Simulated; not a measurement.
# BH− (doublet): correlated methods under varied settings at distance B1–H2 = 2.846 Å, part 2 of 2

Gaussian basis; the settings change from run to run. Earlier steps stand in the parts before.

## (8) MRCISD+Q(5,3)/6-31++G**

in.yaml reads:

```yaml
crystal:
  periodic: [false, false, false]
  atoms:
    - {symbol: B, position_ang: [0.000000, 0.000000, 0.000000]}
    - {symbol: H, position_ang: [0.000000, 0.000000, 2.846000]}
basis:
  gaussian: {orbitals: "6-31++G**"}
total_charge: -1
magnetization: {spin_polarized: false, initial_magnetization: 1}
correlation: {method: fic_mrcisd_q, electrons: all, active_space: {window: {electrons: 5, orbitals: 3}}}
```

Launch:

```bash
$ dft run in.yaml --threads 1 --pin off --events-out ev --progress --plain --max-ram 2393MiB
```

What it wrote:

```text
Functional definition: HF
  name "HF"
  cite "Fock, Z. Phys. 61, 126 (1930) doi:10.1007/BF01340294"
  parent pbe
  exchange = exact_x
  correlation = 0
218 factors; integrals over basis functions are off by at most 8.2e-4 eV
mean field evaluation 1: about -677.8080 eV, gradient 1.2e1 eV
mean field evaluation 2: about -677.8102 eV, gradient 1.2e1 eV
mean field evaluation 4: about -680.8261 eV, gradient 3.0e0 eV
mean field evaluation 8: about -681.0042 eV, gradient 1.0e-1 eV
mean field evaluation 16: about -673.7351 eV, gradient 6.3e0 eV
mean field evaluation 32: about -679.4129 eV, gradient 3.7e0 eV
mean field evaluation 64: about -680.3569 eV, gradient 4.8e-1 eV
mean field evaluation 96: about -680.6807 eV, gradient 2.3e0 eV
mean field evaluation 128: about -677.8072 eV, gradient 1.2e1 eV
mean field -681.00449340 eV, -25.0264535309 hartree, gradient 3.2e-6 eV, S^2 0.750000; 13 other end points of the search recorded, 0 dependent functions left out
reference -681.00449340 eV, -25.0264535309 hartree; 4, 3 occupied and 21, 22 virtual orbitals, 218 factors
state -681.00449340 eV, -25.0264535309 hartree
contracted CI cycle   1: correlation 0.00000000 eV, 0.0000000000 hartree, residual 1.19e1 eV
contracted CI cycle   2: correlation -2.11967917 eV, -0.0778967727 hartree, residual 3.92e0 eV
contracted CI cycle   3: correlation -2.37596786 eV, -0.0873152083 hartree, residual 1.39e0 eV
contracted CI cycle   4: correlation -2.41724905 eV, -0.0888322640 hartree, residual 4.76e-1 eV
contracted CI cycle   5: correlation -2.42261433 eV, -0.0890294345 hartree, residual 2.18e-1 eV
contracted CI cycle   6: correlation -2.42424902 eV, -0.0890895084 hartree, residual 1.35e-1 eV
contracted CI cycle   7: correlation -2.42461119 eV, -0.0891028176 hartree, residual 5.25e-2 eV
contracted CI cycle   8: correlation -2.42465591 eV, -0.0891044612 hartree, residual 1.74e-2 eV
contracted CI cycle   9: correlation -2.42466230 eV, -0.0891046960 hartree, residual 6.54e-3 eV
contracted CI cycle  10: correlation -2.42466312 eV, -0.0891047260 hartree, residual 2.49e-3 eV
contracted CI cycle  11: correlation -2.42466323 eV, -0.0891047302 hartree, residual 9.41e-4 eV
contracted CI cycle  12: correlation -2.42466324 eV, -0.0891047306 hartree, residual 3.30e-4 eV
state -681.00449340 eV, -25.0264535309 hartree; corrected -683.70554870 eV, -25.1257154825 hartree
Total energy: -683.70554870 eV, -25.1257154825 hartree
```

It took 0.42 s on 1 thread of Arm Neoverse V2, shared host.

From the report: 1 determinant; active occupations 2.00, 2.00, 1.00.

## (9) CCSDT on UHF/aug-cc-pVDZ

in.yaml reads:

```yaml
crystal:
  periodic: [false, false, false]
  atoms:
    - {symbol: B, position_ang: [0.000000, 0.000000, 0.000000]}
    - {symbol: H, position_ang: [0.000000, 0.000000, 2.846000]}
basis:
  gaussian: {orbitals: aug-cc-pVDZ}
total_charge: -1
magnetization: {spin_polarized: true, initial_magnetization: 1}
correlation: {method: ccsdt, electrons: outside_noble_gas}
scf: {lower_state_search: light}
```

Same command.

What it wrote:

```text
Functional definition: HF
  name "HF"
  cite "Fock, Z. Phys. 61, 126 (1930) doi:10.1007/BF01340294"
  parent pbe
  exchange = exact_x
  correlation = 0
516 factors; integrals over basis functions are off by at most 1.8e-7 eV
mean field evaluation 1: about -677.7483 eV, gradient 9.4e0 eV
mean field evaluation 2: about -677.7485 eV, gradient 9.4e0 eV
mean field evaluation 4: about -680.8138 eV, gradient 2.6e0 eV
mean field evaluation 8: about -681.2086 eV, gradient 2.2e-1 eV
mean field evaluation 16: about -681.2128 eV, gradient 3.2e-2 eV
mean field evaluation 32: about -680.3605 eV, gradient 5.3e0 eV
mean field evaluation 64: about -681.2115 eV, gradient 8.9e-3 eV
mean field evaluation 96: about -681.2115 eV, gradient 2.4e-2 eV
mean field evaluation 128: about -670.8738 eV, gradient 1.8e1 eV
mean field evaluation 160: about -681.2450 eV, gradient 4.3e-3 eV
mean field evaluation 192: about -681.2450 eV, gradient 1.6e-3 eV
mean field evaluation 224: about -681.2206 eV, gradient 1.9e-1 eV
mean field evaluation 256: about -681.2112 eV, gradient 6.9e-2 eV
mean field evaluation 288: about -681.0309 eV, gradient 9.3e-1 eV
mean field evaluation 320: about -681.2267 eV, gradient 4.4e-1 eV
mean field evaluation 352: about -680.7797 eV, gradient 8.2e-2 eV
mean field evaluation 384: about -679.7650 eV, gradient 6.9e0 eV
mean field evaluation 416: about -681.2115 eV, gradient 9.6e-3 eV
mean field evaluation 448: about -681.2115 eV, gradient 3.3e-2 eV
mean field evaluation 480: about -680.5333 eV, gradient 1.1e-3 eV
mean field evaluation 512: about -681.2449 eV, gradient 1.6e-2 eV
mean field evaluation 544: about -679.8912 eV, gradient 6.1e-1 eV
mean field evaluation 576: about -680.4814 eV, gradient 1.1e-1 eV
mean field evaluation 608: about -678.9092 eV, gradient 5.1e0 eV
mean field evaluation 640: about -679.9100 eV, gradient 4.2e-1 eV
mean field evaluation 672: about -680.7335 eV, gradient 7.2e-1 eV
mean field evaluation 704: about -680.1395 eV, gradient 4.7e0 eV
mean field evaluation 736: about -681.2144 eV, gradient 3.0e-1 eV
mean field evaluation 768: about -681.2115 eV, gradient 3.3e-2 eV
mean field evaluation 800: about -679.1504 eV, gradient 1.1e-1 eV
mean field evaluation 832: about -679.1506 eV, gradient 1.0e-1 eV
mean field evaluation 864: about -678.5620 eV, gradient 1.6e-2 eV
mean field evaluation 896: about -679.8150 eV, gradient 3.3e-2 eV
mean field evaluation 928: about -678.6110 eV, gradient 4.3e-2 eV
mean field evaluation 960: about -680.5202 eV, gradient 1.0e-1 eV
mean field evaluation 992: about -677.8942 eV, gradient 5.4e0 eV
mean field evaluation 1024: about -681.2122 eV, gradient 2.3e-2 eV
mean field evaluation 1056: about -681.1820 eV, gradient 9.6e-1 eV
mean field evaluation 1088: about -681.2122 eV, gradient 3.8e-2 eV
mean field evaluation 1120: about -681.2128 eV, gradient 3.1e-2 eV
mean field evaluation 1152: about -681.2127 eV, gradient 1.2e-1 eV
mean field evaluation 1184: about -681.2115 eV, gradient 3.3e-2 eV
mean field evaluation 1216: about -680.0988 eV, gradient 6.2e0 eV
mean field evaluation 1248: about -680.5228 eV, gradient 3.0e-2 eV
mean field evaluation 1280: about -680.5228 eV, gradient 1.1e-2 eV
mean field evaluation 1312: about -680.5228 eV, gradient 9.4e-5 eV
mean field evaluation 1344: about -677.0590 eV, gradient 8.3e0 eV
mean field evaluation 1376: about -680.2072 eV, gradient 2.6e-1 eV
mean field evaluation 1408: about -679.8153 eV, gradient 1.6e-6 eV
mean field -681.24497919 eV, -25.0352912210 hartree, gradient 2.2e-6 eV, S^2 1.060568; 28 other end points of the search recorded, 0 dependent functions left out
determinant -681.24497919 eV, -25.0352912210 hartree, with singles and doubles -683.98620128 eV, -25.1360292745 hartree
determinant -680.78001838 eV, -25.0182042261 hartree, with singles and doubles -682.86886679 eV, -25.0949679894 hartree
determinant -680.53326024 eV, -25.0091360318 hartree, with singles and doubles -683.30116728 eV, -25.1108547395 hartree
determinant -680.52279767 eV, -25.0087515396 hartree, with singles and doubles -682.63963636 eV, -25.0865439263 hartree
determinant -680.29110655 eV, -25.0002370478 hartree, with singles and doubles -682.38639681 eV, -25.0772375446 hartree
determinant -679.92533116 eV, -24.9867950500 hartree, with singles and doubles -681.99985744 eV, -25.0630324850 hartree
determinant -679.81526773 eV, -24.9827502939 hartree, with singles and doubles -682.17732972 eV, -25.0695544708 hartree
determinant -679.81147533 eV, -24.9826109257 hartree, with singles and doubles -682.17443999 eV, -25.0694482753 hartree
determinant -679.58213060 eV, -24.9741826622 hartree, with singles and doubles -682.21365487 eV, -25.0708893955 hartree
determinant -679.15317623 eV, -24.9584188798 hartree, with singles and doubles -680.87058833 eV, -25.0215326105 hartree
determinant -678.61099834 eV, -24.9384942100 hartree, with singles and doubles -680.95029636 eV, -25.0244618265 hartree
determinant -678.56194045 eV, -24.9366913659 hartree, with singles and doubles -680.63816032 eV, -25.0129910385 hartree
determinant -678.11501981 eV, -24.9202673352 hartree, with singles and doubles -679.93368757 eV, -24.9871021425 hartree
1 core orbitals not correlated: weight in the atoms' cores, before any rotation towards them, 1.000 or more for the frozen orbitals, at most 0.000 for the correlated occupied ones
reference -681.24497919 eV, -25.0352912210 hartree; 3, 2 occupied and 28, 29 virtual orbitals, 516 factors
second order -1.75071543 eV of doubles, -0.00000000 eV of singles
cycle   1  -2.26524163 eV  change   -5.1e-1 eV  update   9.2e-2
cycle   2  -2.67369724 eV  change   -4.1e-1 eV  update   5.7e-2
cycle   3  -2.76638345 eV  change   -9.3e-2 eV  update   3.4e-2
cycle   4  -2.83958748 eV  change   -7.3e-2 eV  update   2.4e-2
cycle   5  -2.86790737 eV  change   -2.8e-2 eV  update   1.4e-2
cycle   6  -2.87164590 eV  change   -3.7e-3 eV  update   9.5e-3
cycle   7  -2.88842155 eV  change   -1.7e-2 eV  update   6.8e-3
cycle   8  -2.90031426 eV  change   -1.2e-2 eV  update   4.1e-3
cycle   9  -2.90010855 eV  change    2.1e-4 eV  update   2.3e-3
cycle  10  -2.90101637 eV  change   -9.1e-4 eV  update   1.5e-3
cycle  11  -2.90151544 eV  change   -5.0e-4 eV  update   1.2e-3
cycle  12  -2.90244308 eV  change   -9.3e-4 eV  update   8.3e-4
cycle  13  -2.90307160 eV  change   -6.3e-4 eV  update   5.4e-4
cycle  14  -2.90279794 eV  change    2.7e-4 eV  update   3.4e-4
cycle  15  -2.90274315 eV  change    5.5e-5 eV  update   2.0e-4
cycle  16  -2.90284820 eV  change   -1.1e-4 eV  update   1.4e-4
cycle  17  -2.90290735 eV  change   -5.9e-5 eV  update   8.2e-5
cycle  18  -2.90288277 eV  change    2.5e-5 eV  update   5.1e-5
cycle  19  -2.90278589 eV  change    9.7e-5 eV  update   3.0e-5
cycle  20  -2.90272016 eV  change    6.6e-5 eV  update   1.6e-5
cycle  21  -2.90270852 eV  change    1.2e-5 eV  update   7.3e-6
cycle  22  -2.90270540 eV  change    3.1e-6 eV  update   4.1e-6
cycle  23  -2.90270468 eV  change    7.2e-7 eV  update   2.3e-6
cycle  24  -2.90270368 eV  change    1.0e-6 eV  update   1.3e-6
cycle  25  -2.90270254 eV  change    1.1e-6 eV  update   7.7e-7
cycle  26  -2.90270196 eV  change    5.8e-7 eV  update   5.3e-7
cycle  27  -2.90270160 eV  change    3.5e-7 eV  update   3.5e-7
Total energy: -684.14768080 eV, -25.1419635374 hartree
```

Wall time 5.5 s (1 thread of Arm Neoverse V2, shared host).

From the report: ⟨S²⟩ of the determinant 1.061 (pure doublet: 0.75); correlation -2.9027 eV; T1 0.090; largest double amplitude 0.15.

## (10) CCSDT(Q)/B on ROHF/cc-pVTZ

in.yaml reads:

```yaml
crystal:
  periodic: [false, false, false]
  atoms:
    - {symbol: B, position_ang: [0.000000, 0.000000, 0.000000]}
    - {symbol: H, position_ang: [0.000000, 0.000000, 2.846000]}
basis:
  gaussian: {orbitals: cc-pVTZ}
total_charge: -1
magnetization: {spin_polarized: false, initial_magnetization: 1}
correlation: {method: ccsdt_q_b, electrons: valence}
accuracy: high
```

Same command.

What it wrote:

```text
Functional definition: HF
  name "HF"
  cite "Fock, Z. Phys. 61, 126 (1930) doi:10.1007/BF01340294"
  parent pbe
  exchange = exact_x
  correlation = 0
515 factors; integrals over basis functions are off by at most 2.7e-9 eV
mean field evaluation 1: about -678.9655 eV, gradient 1.1e1 eV
mean field evaluation 2: about -678.9723 eV, gradient 1.1e1 eV
mean field evaluation 4: about -680.8569 eV, gradient 1.6e0 eV
mean field evaluation 8: about -680.8839 eV, gradient 4.9e-2 eV
mean field evaluation 16: about -680.8840 eV, gradient 4.0e-8 eV
mean field evaluation 32: about -680.8840 eV, gradient 2.5e-8 eV
mean field evaluation 64: about -680.4142 eV, gradient 2.4e0 eV
mean field evaluation 96: about -679.8006 eV, gradient 3.4e0 eV
mean field evaluation 128: about -679.0461 eV, gradient 4.6e-2 eV
mean field evaluation 160: about -679.9778 eV, gradient 3.1e-3 eV
mean field evaluation 192: about -677.1241 eV, gradient 6.9e0 eV
mean field evaluation 224: about -677.7357 eV, gradient 5.3e0 eV
mean field -680.88396667 eV, -25.0220242553 hartree, gradient 4.0e-8 eV, S^2 0.750000; 10 other end points of the search recorded, 0 dependent functions left out
mean field evaluation 256: about -681.0384 eV, gradient 2.2e-4 eV
mean field evaluation 288: about -680.0716 eV, gradient 4.3e0 eV
mean field evaluation 320: about -680.5699 eV, gradient 4.7e-1 eV
mean field evaluation 352: about -680.2465 eV, gradient 2.3e-1 eV
mean field evaluation 384: about -680.6241 eV, gradient 2.5e0 eV
determinant -680.88396667 eV, -25.0220242553 hartree, with singles and doubles -683.95492843 eV, -25.1348800184 hartree
determinant -679.97779205 eV, -24.9887229525 hartree, with singles and doubles -682.99994848 eV, -25.0997851525 hartree
determinant -679.04610467 eV, -24.9544840728 hartree, with singles and doubles -681.84648448 eV, -25.0573961324 hartree
1 core orbitals not correlated: weight in the atoms' cores, before any rotation towards them, 1.000 or more for the frozen orbitals, at most 0.000 for the correlated occupied ones
reference -680.88396667 eV, -25.0220242553 hartree; 3, 2 occupied and 40, 41 virtual orbitals, 515 factors
second order -2.09131112 eV of doubles, -0.06449564 eV of singles
cycle   1  -2.60793291 eV  change   -4.5e-1 eV  update   9.3e-2
cycle   2  -2.88747659 eV  change   -2.8e-1 eV  update   5.2e-2
cycle   3  -3.07654453 eV  change   -1.9e-1 eV  update   4.2e-2
cycle   4  -3.11107344 eV  change   -3.5e-2 eV  update   2.2e-2
cycle   5  -3.13432692 eV  change   -2.3e-2 eV  update   1.1e-2
cycle   6  -3.13706381 eV  change   -2.7e-3 eV  update   5.7e-3
cycle   7  -3.13231327 eV  change    4.8e-3 eV  update   3.0e-3
cycle   8  -3.13289961 eV  change   -5.9e-4 eV  update   2.3e-3
cycle   9  -3.13777215 eV  change   -4.9e-3 eV  update   1.8e-3
cycle  10  -3.13523389 eV  change    2.5e-3 eV  update   1.2e-3
cycle  11  -3.13563120 eV  change   -4.0e-4 eV  update   7.9e-4
cycle  12  -3.13623642 eV  change   -6.1e-4 eV  update   5.6e-4
cycle  13  -3.13652973 eV  change   -2.9e-4 eV  update   4.4e-4
cycle  14  -3.13710451 eV  change   -5.7e-4 eV  update   2.6e-4
cycle  15  -3.13685871 eV  change    2.5e-4 eV  update   1.4e-4
cycle  16  -3.13680309 eV  change    5.6e-5 eV  update   7.1e-5
cycle  17  -3.13679056 eV  change    1.3e-5 eV  update   3.4e-5
cycle  18  -3.13678354 eV  change    7.0e-6 eV  update   2.0e-5
cycle  19  -3.13679371 eV  change   -1.0e-5 eV  update   1.0e-5
cycle  20  -3.13679853 eV  change   -4.8e-6 eV  update   5.5e-6
cycle  21  -3.13679847 eV  change    5.5e-8 eV  update   2.7e-6
cycle  22  -3.13680050 eV  change   -2.0e-6 eV  update   1.9e-6
cycle  23  -3.13680067 eV  change   -1.7e-7 eV  update   1.3e-6
cycle  24  -3.13680157 eV  change   -9.1e-7 eV  update   8.8e-7
cycle  25  -3.13680156 eV  change    1.4e-8 eV  update   6.3e-7
cycle  26  -3.13680161 eV  change   -4.7e-8 eV  update   4.7e-7
cycle  27  -3.13680159 eV  change    1.3e-8 eV  update   3.2e-7
cycle  28  -3.13680158 eV  change    7.3e-9 eV  update   1.9e-7
cycle  29  -3.13680173 eV  change   -1.5e-7 eV  update   1.3e-7
cycle  30  -3.13680184 eV  change   -1.0e-7 eV  update   8.2e-8
cycle  31  -3.13680189 eV  change   -5.1e-8 eV  update   5.2e-8
cycle  32  -3.13680189 eV  change    3.5e-9 eV  update   3.2e-8
cycle  33  -3.13680190 eV  change   -1.2e-8 eV  update   1.8e-8
cycle  34  -3.13680190 eV  change   -4.8e-9 eV  update   1.1e-8
cycle  35  -3.13680191 eV  change   -3.5e-9 eV  update   4.2e-9
cycle  36  -3.13680191 eV  change   -2.9e-9 eV  update   2.3e-9
cycle  37  -3.13680191 eV  change  -6.9e-10 eV  update   1.1e-9
cycle  38  -3.13680191 eV  change  -9.5e-10 eV  update  6.2e-10
cycle  39  -3.13680191 eV  change  -4.1e-10 eV  update  3.3e-10
cycle  40  -3.13680191 eV  change  -4.4e-11 eV  update  1.2e-10
perturbative correction -0.00450933 eV, -0.0001657149 hartree
Total energy: -684.02527791 eV, -25.1374653142 hartree
```

Run time: 16 s. Hardware: 1 thread of Arm Neoverse V2, shared host.

From the report: correlation -3.1413 eV; T1 0.070; largest double amplitude 0.18.

## (11) The runs in one table

Where basis and cores are those of an earlier FCI/aug-cc-pVDZ run (-684.1544 eV), and the state is the same kind, the miss against it is given. † marks a result that the program doubts.

| level | correlated | functions | energy (eV) | from FCI (meV) | time |
| --- | --- | --- | --- | --- | --- |
| MRCISD+Q(1,4)/aug-cc-pVDZ † | valence | 32 | -684.2039 |  | 0.9 s |
| CCSD on UHF/6-31G* † | valence | 17 | -681.9892 |  | 1.1 s |
| CASCI(1,2)/aug-cc-pVDZ |  | 32 | -681.1108 | 3043.6 | 0.21 s |
| BCCD(T) on UHF/aug-cc-pVDZ | all | 32 | -684.1221 |  | 2.1 s |
| CASSCF(3,2)/aug-cc-pVDZ |  | 32 | -681.1108 | 3043.6 | 0.39 s |
| MRCISD+Q(relaxed)(5,6)/cc-pVDZ | valence | 19 | -683.2776 |  | 1.1 s |
| MRCISD+Q(5,3)/6-31++G** | all | 25 | -683.7055 |  | 0.42 s |
| CCSDT on UHF/aug-cc-pVDZ | outside noble gas | 32 | -684.1477 | 6.7 | 5.5 s |
| CCSDT(Q)/B on ROHF/cc-pVTZ | valence | 44 | -684.0253 |  | 16 s |

## (12) What came out

This closing draws on all 2 parts.

```
quantity                             value
    runs                                 9
quickest    CASCI(1,2)/aug-cc-pVDZ, 0.21 s
 slowest  CCSDT(Q)/B on ROHF/cc-pVTZ, 16 s
```

What this shows: Total energies in different bases, with other cores or another treatment of relativity can't be set against each other. CCSDT(Q)/B on ROHF/cc-pVTZ took 74 times as long as CASCI(1,2)/aug-cc-pVDZ; the jobs differ in more than the method. Hartree-Fock, CASSCF and CASCI lack dynamic correlation by design.
